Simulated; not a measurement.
## Computed properties of CaS

CaS:
Space group Fm-3m (No. 225); a = 5.564 Å, b = 5.564 Å, c = 5.564 Å, α = 90.00°, β = 90.00°, γ = 90.00°

| atom | site | symmetry | x | y | z |
|---|---|---|---|---|---|
| Ca | 4a | m-3m | 0.0000 | 0.0000 | 0.0000 |
| S | 4b | m-3m | 0.5000 | 0.5000 | 0.5000 |
(The calculation used a cell of 2 atoms; values per cell refer to that cell.)

Space group Fm-3m (No. 225), rock salt; conventional cell a = 5.5640 Å, b = 5.5640 Å, c = 5.5640 Å, α = 90.00°, β = 90.00°, γ = 90.00°.

Method: LDA (plane waves, PAW). The cell and atoms are relaxed at this level. Other levels are named where they apply.

### Cell and energy

| Quantity | Value |
|---|---|
| Volume per atom | 21.53 Å³ |
| Density | 2.78 g/cm³ |
| Formation energy from the elements (no fitted shifts) | -2.30 eV/atom |

### Electronic structure

| Item | Result |
|---|---|
| Band gap | 1.97 eV (indirect) |
| Valence-band maximum | at Γ |
| Conduction-band minimum | at X (3 equivalent valleys) |
| Smallest direct gap on the standard path | 2.84 eV |
| Electron effective mass | 0.28, 0.28, 1.4 mₑ (principal values) |
| Hole effective mass, band 1 of 3 at the edge | 1.1 along [100], 1.1 along [110], 0.73 along [111] (mₑ) |
| Hole effective mass, band 2 of 3 at the edge | 1.1 along [100], 0.63 along [110], 0.73 along [111] (mₑ) |
| Hole effective mass, band 3 of 3 at the edge | 0.21 along [100], 0.24 along [110], 0.25 along [111] (mₑ) |

### Mechanics

| Quantity | Result |
|---|---|
| Bulk modulus (Birch–Murnaghan fit) | 67.6 GPa |
| Pressure derivative B′ | 4.2 |
| Elastic constants (relaxed ions, GPa) | C11 = 155, C12 = 23.8, C44 = 35.2 |
| Mechanical stability | stable (all eigenvalues of C positive) |
| Hill bulk and shear moduli | 67.6 and 45.4 GPa |
| Young's modulus | 111 GPa |
| Poisson's ratio | 0.23 |
| Debye temperature from the elastic constants | 478 K |

### Dielectric response

| Property | Value |
|---|---|
| Electronic dielectric constant ε∞ (DFPT) | 5.40 |
| Static dielectric constant ε0 (ions relaxed, cell fixed) | 11.4 |
| Born charges (a third of the trace) | Ca +2.35, S -2.35 e |

### Phonons

| Item | Result |
|---|---|
| Highest zone-centre frequency (without LO–TO term) | 30.1 meV |
| Zone-centre stability | no imaginary mode at Γ |
| Dynamical stability on the path | stable (no imaginary branch) |
| Zero-point energy | 38.7 meV/atom |
| Vibrational entropy at 300 K | 27.3 J/(K·mol of atoms) |

Measured values beside these (the calculation is for a static lattice, so differences also hold thermal and zero-point effects unless the basis says static lattice):

| quantity | measured | LDA | basis and source |
|---|---|---|---|
| gap (eV) | 4.43 | 1.97 | temperature not stated; as given in David Waroquiers, Aurélien Lherbier, Anna Miglio et al., Physical Review B (2013), arXiv:1302.6756 |
| a (Å) | 5.689 | 5.564 | room temperature; as given in M J Lucero, T M Henderson, G E Scuseria, Journal of Physics Condensed Matter (2012), arXiv:1111.4515 |
| B₀ (GPa) | 64.0 | 67.6 | temperature not stated; as given in S. C. Rakesh Roshan, N. Yedukondalu, Rajmohan Muthaiah et al., ACS Applied Energy Materials (2021), arXiv:2110.13857 |
| ω_TO (cm⁻¹) | 229 | 243 | temperature not stated; as given in Artem Chmeruk, Maribel Núñez-Valdez, Applied Physics A (2023), arXiv:2212.11645 |
| ΔH_f (eV/atom) | -2.45 | -2.30 | room temperature; 298 K; as given in Yubo Zhang, Daniil A. Kitchaev, Julia Yang et al., npj Computational Materials (2018), doi:10.1038/s41524-018-0065-z |

The cell was relaxed with LDA under the symmetry of its start. The references are the lowest solids computed at this level, not always the standard phases.

Potentials: the later of the program's two PAW sets.
